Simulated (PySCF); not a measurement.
# C3H4: a look at the electrons, part 2 of 2

For C3H4, the scripts below localise its valence orbitals, compute its lowest excited states and see where an electron leaves and enters.

PySCF 2.14.0; Gaussian basis, gas phase.

**6. Removing and adding an electron (BLYP/def2-svp)**

input.py

```python
import numpy as np
from pyscf import gto, scf, dft
from pyscf.scf import atom_ks, atom_hf
from scipy.linalg import block_diag

def solve(mol, dm0=None, hcore=None):
    mf = (dft.UKS if mol.spin else dft.RKS)(mol, xc='blyp')
    mf.grids.level = 3
    mf = mf.density_fit(auxbasis='def2-universal-jkfit')
    mf.conv_tol, mf.max_cycle = 1e-8, 80
    if hcore is not None:
        mf.get_hcore = lambda *args: hcore
    mf.kernel(dm0)
    if not mf.converged:
        mf = mf.newton().run(mf.mo_coeff, mf.mo_occ, max_cycle=30)
    assert mf.converged, 'SCF not converged'
    return mf

mol = gto.M(atom='''
C     -1.29347     0.00011    -0.00009
C     -0.00002    -0.00029     0.00018
C      1.29348     0.00010    -0.00009
H     -1.86083     0.64814     0.64839
H     -1.86083    -0.64794    -0.64842
H      1.86085    -0.64848     0.64783
H      1.86084     0.64872    -0.64786
''', basis='def2-svp', charge=0, spin=0, verbose=4)
mf = solve(mol)
out = dict(e0=mf.e_tot, dm0=mf.make_rdm1(), c=mf.mo_coeff, occ=mf.mo_occ, eps=mf.mo_energy)
for name, dq, spin in [('cation', 1, 1), ('anion', -1, 1)]:
    ion = mol.copy().set(charge=mol.charge + dq, spin=spin).build()
    mi = solve(ion)
    if spin and dq > 0 and mol.nao < 130:
        c, _, stable, _ = mi.stability(return_status=True)
        if not stable:
            mi = solve(ion, mi.make_rdm1(c, mi.mo_occ))
    print(name, 'vertical energy change / eV', (mi.e_tot - mf.e_tot) * 27.211386)
    out.update({'e_' + name: mi.e_tot, 'dm_' + name: mi.make_rdm1(), 's2_' + name: mi.spin_square()[0], 'eps_' + name: mi.mo_energy, 'occ_' + name: mi.mo_occ})
# spherically averaged free atoms, for the promolecule
atm = atom_ks.get_atm_nrks(mol, xc='blyp')
pro = block_diag(*[(atm[a[0]][2] * atm[a[0]][3]) @ atm[a[0]][2].T for a in mol._atom])
np.savez('result.npz', pro=pro, **out)
```

Launch:

```sh
> OMP_NUM_THREADS=1 python input.py
```

The log of the run:

```text
[ENV] PYSCF_TMPDIR <dir>
[ENV] PYSCF_MAX_MEMORY 1375
[INPUT] verbose = 4
[INPUT] num. atoms = 7
[INPUT] num. electrons = 22
[INPUT] charge = 0
[INPUT] spin (= nelec alpha-beta = 2S) = 0
[INPUT] symmetry False subgroup None
[INPUT] Mole.unit = angstrom
[INPUT] Symbol           X                Y                Z      unit          X                Y                Z       unit  Magmom
[INPUT]  1 C     -1.293470000000   0.000110000000  -0.000090000000 AA   -2.444304050341   0.000207869874  -0.000170075351 Bohr   0.0
[INPUT]  2 C     -0.000020000000  -0.000290000000   0.000180000000 AA   -0.000037794522  -0.000548020576   0.000340150702 Bohr   0.0
[INPUT]  3 C      1.293480000000   0.000100000000  -0.000090000000 AA    2.444322947602   0.000188972612  -0.000170075351 Bohr   0.0
[INPUT]  4 H     -1.860830000000   0.648140000000   0.648390000000 AA   -3.516459064374   1.224807090376   1.225279521907 Bohr   0.0
[INPUT]  5 H     -1.860830000000  -0.647940000000  -0.648420000000 AA   -3.516459064374  -1.224429145151  -1.225336213690 Bohr   0.0
[INPUT]  6 H      1.860850000000  -0.648480000000   0.647830000000 AA    3.516496858897  -1.225449597258   1.224221275277 Bohr   0.0
[INPUT]  7 H      1.860840000000   0.648720000000  -0.647860000000 AA    3.516477961636   1.225903131528  -1.224277967061 Bohr   0.0

nuclear repulsion = 59.7035272177924
number of shells = 30
number of NR pGTOs = 100
number of NR cGTOs = 62
basis = def2-svp
ecp = {}

******** <class 'pyscf.df.df_jk.DFRKS'> ********
method = DFRKS
initial guess = minao
damping factor = 0
level_shift factor = 0
DIIS = <class 'pyscf.scf.diis.CDIIS'>
diis_start_cycle = 1
diis_space = 8
diis_damp = 0
SCF conv_tol = 1e-08
SCF conv_tol_grad = None
SCF max_cycles = 80
direct_scf = False
XC library pyscf.dft.libxc version 7.0.0
    S. Lehtola, C. Steigemann, M. J.T. Oliveira, and M. A.L. Marques.,  SoftwareX 7, 1–5 (2018)
XC functionals = blyp
    A. D. Becke.,  Phys. Rev. A 38, 3098 (1988)
    C. Lee, W. Yang, and R. G. Parr.,  Phys. Rev. B 37, 785 (1988)
    B. Miehlich, A. Savin, H. Stoll, and H. Preuss.,  Chem. Phys. Lett. 157, 200 (1989)
radial grids:
    Treutler-Ahlrichs [JCP 102, 346 (1995); DOI:10.1063/1.469408] (M4) radial grids

becke partition: Becke, JCP 88, 2547 (1988); DOI:10.1063/1.454033
pruning grids: <function nwchem_prune at 0xe0642749b060>
grids dens level: 3
symmetrized grids: False
atomic radii adjust function: <function treutler_atomic_radii_adjust at 0xe0642749afc0>
small_rho_cutoff = 0
Set gradient conv threshold to 0.0001
Initial guess from minao.
tot grids = 81592
init E= -116.685190706134
[... the frontier-level lines of each cycle are left out ...]
cycle= 1 E= -116.463740898217  delta_E= 0.221  |g|= 0.394  |ddm|=  3.1
cycle= 2 E= -116.438232324199  delta_E= 0.0255  |g|= 0.496  |ddm|= 1.02
cycle= 3 E= -116.510258315356  delta_E= -0.072  |g|= 0.0368  |ddm|= 0.622
cycle= 4 E= -116.510289895007  delta_E= -3.16e-05  |g|= 0.0349  |ddm|= 0.0613
cycle= 5 E= -116.510619399149  delta_E= -0.00033  |g|= 0.00121  |ddm|= 0.04
cycle= 6 E= -116.510619885046  delta_E= -4.86e-07  |g|= 0.000131  |ddm|= 0.00327
cycle= 7 E= -116.510619889855  delta_E= -4.81e-09  |g|= 1.78e-05  |ddm|= 0.000207
Extra cycle  E= -116.510619889667  delta_E= 1.88e-10  |g|= 3.17e-05  |ddm|= 5.35e-05
converged SCF energy = -116.510619889667

******** <class 'pyscf.df.df_jk.DFUKS'> ********
method = DFUKS
initial guess = minao
damping factor = 0
level_shift factor = 0
DIIS = <class 'pyscf.scf.diis.CDIIS'>
diis_start_cycle = 1
diis_space = 8
diis_damp = 0
SCF conv_tol = 1e-08
SCF conv_tol_grad = None
SCF max_cycles = 80
direct_scf = False
number electrons alpha = 11  beta = 10
XC library pyscf.dft.libxc version 7.0.0
    S. Lehtola, C. Steigemann, M. J.T. Oliveira, and M. A.L. Marques.,  SoftwareX 7, 1–5 (2018)
XC functionals = blyp
    A. D. Becke.,  Phys. Rev. A 38, 3098 (1988)
    C. Lee, W. Yang, and R. G. Parr.,  Phys. Rev. B 37, 785 (1988)
    B. Miehlich, A. Savin, H. Stoll, and H. Preuss.,  Chem. Phys. Lett. 157, 200 (1989)
radial grids:
    Treutler-Ahlrichs [JCP 102, 346 (1995); DOI:10.1063/1.469408] (M4) radial grids

becke partition: Becke, JCP 88, 2547 (1988); DOI:10.1063/1.454033
pruning grids: <function nwchem_prune at 0xe0642749b060>
grids dens level: 3
symmetrized grids: False
atomic radii adjust function: <function treutler_atomic_radii_adjust at 0xe0642749afc0>
small_rho_cutoff = 0
Set gradient conv threshold to 0.0001
tot grids = 81592
init E= -116.685190706134



cycle= 1 E= -116.13531711462  delta_E= 0.55  |g|= 0.148  |ddm|= 2.18
cycle= 2 E= -116.076642658154  delta_E= 0.0587  |g|= 0.339  |ddm|= 0.752
cycle= 3 E= -116.130404727595  delta_E= -0.0538  |g|= 0.161  |ddm|= 0.72
cycle= 4 E= -116.141162375248  delta_E= -0.0108  |g|= 0.103  |ddm|= 0.51
cycle= 5 E= -116.148107873891  delta_E= -0.00695  |g|= 0.0156  |ddm|= 0.192
cycle= 6 E= -116.148217920136  delta_E= -0.00011  |g|= 0.011  |ddm|= 0.0328
cycle= 7 E= -116.14825809162  delta_E= -4.02e-05  |g|= 0.00777  |ddm|= 0.00903
cycle= 8 E= -116.148294354643  delta_E= -3.63e-05  |g|= 0.00261  |ddm|= 0.00739
cycle= 9 E= -116.148295866324  delta_E= -1.51e-06  |g|= 0.002  |ddm|= 0.00138
cycle= 10 E= -116.148298309408  delta_E= -2.44e-06  |g|= 0.00058  |ddm|= 0.00173
...
    S. Lehtola, C. Steigemann, M. J.T. Oliveira, and M. A.L. Marques.,  SoftwareX 7, 1–5 (2018)
XC functionals = blyp
    A. D. Becke.,  Phys. Rev. A 38, 3098 (1988)
    C. Lee, W. Yang, and R. G. Parr.,  Phys. Rev. B 37, 785 (1988)
    B. Miehlich, A. Savin, H. Stoll, and H. Preuss.,  Chem. Phys. Lett. 157, 200 (1989)
radial grids:
    Treutler-Ahlrichs [JCP 102, 346 (1995); DOI:10.1063/1.469408] (M4) radial grids

becke partition: Becke, JCP 88, 2547 (1988); DOI:10.1063/1.454033
pruning grids: <function nwchem_prune at 0xe0642749b060>
grids dens level: 3
symmetrized grids: False
atomic radii adjust function: <function treutler_atomic_radii_adjust at 0xe0642749afc0>
small_rho_cutoff = 0
Set gradient conv threshold to 0.0001
tot grids = 81592
init E= -116.685190706134




cycle= 1 E= -116.239925196138  delta_E= 0.445  |g|= 0.493  |ddm|= 2.42
cycle= 2 E= -115.823005399915  delta_E= 0.417  |g|= 0.91  |ddm|= 13.6
cycle= 3 E= -116.362944008294  delta_E= -0.54  |g|= 0.255  |ddm|= 13.6
cycle= 4 E= -116.393497931438  delta_E= -0.0306  |g|= 0.127  |ddm|= 1.87
cycle= 5 E= -116.396869265725  delta_E= -0.00337  |g|= 0.102  |ddm|= 1.52
cycle= 6 E= -116.402578979774  delta_E= -0.00571  |g|= 0.015  |ddm|= 0.683
cycle= 7 E= -116.402736050345  delta_E= -0.000157  |g|= 0.004  |ddm|= 0.0644
cycle= 8 E= -116.402751903825  delta_E= -1.59e-05  |g|= 0.00249  |ddm|= 0.0325
cycle= 9 E= -116.402755678274  delta_E= -3.77e-06  |g|= 0.00127  |ddm|= 0.0168
cycle= 10 E= -116.402756401192  delta_E= -7.23e-07  |g|= 0.000959  |ddm|= 0.0107
cycle= 11 E= -116.402757231185  delta_E= -8.3e-07  |g|= 0.000356  |ddm|= 0.0208
cycle= 12 E= -116.402757347271  delta_E= -1.16e-07  |g|= 0.000148  |ddm|= 0.00821
cycle= 13 E= -116.402757367745  delta_E= -2.05e-08  |g|= 1.64e-05  |ddm|= 0.00473
cycle= 14 E= -116.402757368094  delta_E= -3.48e-10  |g|= 3.05e-06  |ddm|= 0.00035
Extra cycle  E= -116.402757368091  delta_E= 2.5e-12  |g|= 4.71e-06  |ddm|= 1.33e-05
converged SCF energy = -116.402757368091  <S^2> = 0.75147889  2S+1 = 2.0014783
anion vertical energy change / eV 2.9350887095350386
Spherically averaged atomic KS for {'C', 'H'}

******** <class 'pyscf.scf.atom_ks.AtomSphAverageRKS'> ********
method = AtomSphAverageRKS
initial guess = vsap
damping factor = 0
level_shift factor = 0
diis_start_cycle = 1
diis_space = 12
SCF conv_tol = 1e-09
SCF conv_tol_grad = None
SCF max_cycles = 50
direct_scf = True
direct_scf_tol = 1e-13
XC library pyscf.dft.libxc version 7.0.0
    S. Lehtola, C. Steigemann, M. J.T. Oliveira, and M. A.L. Marques.,  SoftwareX 7, 1–5 (2018)
XC functionals = blyp
    A. D. Becke.,  Phys. Rev. A 38, 3098 (1988)
    C. Lee, W. Yang, and R. G. Parr.,  Phys. Rev. B 37, 785 (1988)
    B. Miehlich, A. Savin, H. Stoll, and H. Preuss.,  Chem. Phys. Lett. 157, 200 (1989)
radial grids:
    Treutler-Ahlrichs [JCP 102, 346 (1995); DOI:10.1063/1.469408] (M4) radial grids

becke partition: Becke, JCP 88, 2547 (1988); DOI:10.1063/1.454033
pruning grids: <function nwchem_prune at 0xe0642749b060>
grids dens level: 3
symmetrized grids: False
atomic radii adjust function: <function treutler_atomic_radii_adjust at 0xe0642749afc0>
User specified grid scheme (100, 434)
small_rho_cutoff = 0
Set gradient conv threshold to 3.16228e-05
tot grids = 24752
init E= 21.9812444148044
cycle= 1 E= 21.9664619355776  delta_E= -0.0148  |g|=    0  |ddm|= 0.695
cycle= 2 E= 21.9602209588401  delta_E= -0.00624  |g|=    0  |ddm|= 0.468
cycle= 3 E= 21.9534970889704  delta_E= -0.00672  |g|=    0  |ddm|= 0.232
cycle= 4 E= 21.9533693934331  delta_E= -0.000128  |g|=    0  |ddm|= 0.0653
cycle= 5 E= 21.9532391557091  delta_E= -0.00013  |g|=    0  |ddm|= 0.0326
cycle= 6 E= 21.953236575729  delta_E= -2.58e-06  |g|=    0  |ddm|= 0.00925
cycle= 7 E= 21.9532339700411  delta_E= -2.61e-06  |g|=    0  |ddm|= 0.00462
cycle= 8 E= 21.95323391789  delta_E= -5.22e-08  |g|=    0  |ddm|= 0.00131
cycle= 9 E= 21.9532338652945  delta_E= -5.26e-08  |g|=    0  |ddm|= 0.000657
cycle= 10 E= 21.95323386424  delta_E= -1.05e-09  |g|=    0  |ddm|= 0.000187
cycle= 11 E= 21.953233863152  delta_E= -1.09e-09  |g|=    0  |ddm|= 6.79e-05
cycle= 12 E= 21.9532338631359  delta_E= -1.62e-11  |g|=    0  |ddm|= 6.41e-06
Extra cycle  E= 21.9532338631347  delta_E= -1.19e-12  |g|=    0  |ddm|= 6.3e-06
Atomic HF for atom  C  converged. SCF energy = 21.9532338631347

******** <class 'pyscf.scf.atom_ks.AtomSphAverageRKS'> ********
method = AtomSphAverageRKS
initial guess = vsap
damping factor = 0
level_shift factor = 0
diis_start_cycle = 1
diis_space = 12
SCF conv_tol = 1e-09
SCF conv_tol_grad = None
SCF max_cycles = 50
direct_scf = True
direct_scf_tol = 1e-13
XC library pyscf.dft.libxc version 7.0.0
    S. Lehtola, C. Steigemann, M. J.T. Oliveira, and M. A.L. Marques.,  SoftwareX 7, 1–5 (2018)
XC functionals = blyp
    A. D. Becke.,  Phys. Rev. A 38, 3098 (1988)
    C. Lee, W. Yang, and R. G. Parr.,  Phys. Rev. B 37, 785 (1988)
    B. Miehlich, A. Savin, H. Stoll, and H. Preuss.,  Chem. Phys. Lett. 157, 200 (1989)
radial grids:
    Treutler-Ahlrichs [JCP 102, 346 (1995); DOI:10.1063/1.469408] (M4) radial grids

becke partition: Becke, JCP 88, 2547 (1988); DOI:10.1063/1.454033
pruning grids: <function nwchem_prune at 0xe0642749b060>
grids dens level: 3
symmetrized grids: False
atomic radii adjust function: <function treutler_atomic_radii_adjust at 0xe0642749afc0>
User specified grid scheme (100, 434)
small_rho_cutoff = 0
Set gradient conv threshold to 3.16228e-05
tot grids = 26240
init E= 59.2543363583765
cycle= 1 E= 59.2434754847408  delta_E= -0.0109  |g|=    0  |ddm|= 0.278
cycle= 2 E= 59.2431788030761  delta_E= -0.000297  |g|=    0  |ddm|= 0.0464
cycle= 3 E= 59.2431684418996  delta_E= -1.04e-05  |g|=    0  |ddm|= 0.00864
cycle= 4 E= 59.243168091028  delta_E= -3.51e-07  |g|=    0  |ddm|= 0.00159
cycle= 5 E= 59.2431680790743  delta_E= -1.2e-08  |g|=    0  |ddm|= 0.000294
cycle= 6 E= 59.2431680786675  delta_E= -4.07e-10  |g|=    0  |ddm|= 5.42e-05
Extra cycle  E= 59.2431680786536  delta_E= -1.39e-11  |g|=    0  |ddm|= 9.99e-06
Atomic HF for atom  H  converged. SCF energy = 59.2431680786536
```

Wall time 41 s (1 thread of Arm Neoverse V2, shared host); peak memory 0.37 GiB.

**7. What came out**

This closing draws on all 2 parts.

| quantity | value |
| --- | --- |
| localised occupied orbitals above −45 eV (HF/aug-cc-pvdz) | 8 |
| lowest singlet excitation (M06-2X/def2-svpd) | 5.92 eV |

In words: The geometry was not optimised at these levels.
